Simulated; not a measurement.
Computed properties of Zr

Zr:
```yaml
crystal:
  lattice:
    - [3.14264, 0.00000, 0.00000]
    - [-1.57132, 2.72160, 0.00000]
    - [0.00000, 0.00000, 5.09168]
  atoms:
    - { symbol: Zr, position: [0.33333, 0.66667, 0.75000] }
    - { symbol: Zr, position: [0.66667, 0.33333, 0.25000] }
```

Space group P6_3/mmc (No. 194), hcp (Mg type); conventional cell a = 3.143 Å, b = 3.143 Å, c = 5.092 Å, α = 90.00°, β = 90.00°, γ = 120.00°.

Method: DFT-LDA with PAW potentials. Structure relaxed to zero pressure with the same functional. Other levels are named where they apply.

### Cell and energy

```yaml
volume_per_atom: 21.77 Å³
density: 6.96 g/cm³
```

### Electronic structure

```yaml
electronic_character: metallic (no gap)
Density of states at the Fermi level: 0.95 states/eV per atom (mean over ±0.08 eV)
```

### Mechanics

```yaml
Bulk modulus (Birch–Murnaghan fit): 1010 kbar
Pressure derivative B′: 2.9
Elastic constants (relaxed ions, GPa): C11 = 128, C12 = 89.7, C13 = 81.0, C33 = 176, C44 = 18.0
mechanical_stability: stable (all eigenvalues of C positive)
hill_bulk_and_shear_moduli: 103 and 21.9 GPa
Young's modulus: 61.4 GPa
Poisson's ratio: 0.40
debye_temperature_from_the_elastic_constants: 214 K
```

Measured values beside these (the calculation is for a static lattice, so differences also hold thermal and zero-point effects unless the basis says static lattice):

| quantity | measured | LDA | basis and source |
|---|---|---|---|
| V (Å³/atom) | 23.18 | 21.77 | static lattice; 0 K; as given in K. Lejaeghere, V. Van Speybroeck, G. Van Oost et al., Critical reviews in solid state and materials sciences (2013), arXiv:1204.2733 |
| B₀ (GPa) | 95.9 | 101 | static lattice; 0 K; zero-point energy and finite temperature contributions removed; sources disagree; as given in Vázquez-Parga, Fernández-Martínez, Viñes, J. Chem. Theory Comput. (2023), doi:10.1021/acs.jctc.3c00612 |
| C11 (GPa) | 155 | 128 | 0 K or low temperature; 4 K; as given in Emmanuel Clouet, Physical Review B (2012), arXiv:1210.1082 |
| C12 (GPa) | 67.2 | 89.7 | 0 K or low temperature; 4 K; as given in Emmanuel Clouet, Physical Review B (2012), arXiv:1210.1082 |
| C13 (GPa) | 64.6 | 81.0 | 0 K or low temperature; 4 K; as given in Emmanuel Clouet, Physical Review B (2012), arXiv:1210.1082 |
| C33 (GPa) | 172 | 176 | 0 K or low temperature; 4 K; as given in Emmanuel Clouet, Physical Review B (2012), arXiv:1210.1082 |
| C44 (GPa) | 36.3 | 18.0 | 0 K or low temperature; 4 K; as given in Emmanuel Clouet, Physical Review B (2012), arXiv:1210.1082 |

Symmetry was held in the LDA relaxation. The run is not spin-polarised. As this level gives no gap, shear constants depend on the k-mesh and smearing (Fermi–Dirac, 0.1 eV here). Axis ratios of metals converge slowly with the k-mesh, so a and c are less sure than the volume. Scalar-relativistic: spin–orbit coupling is off unless named, which matters more the heavier the elements.

Potentials: the later of the program's two PAW sets.
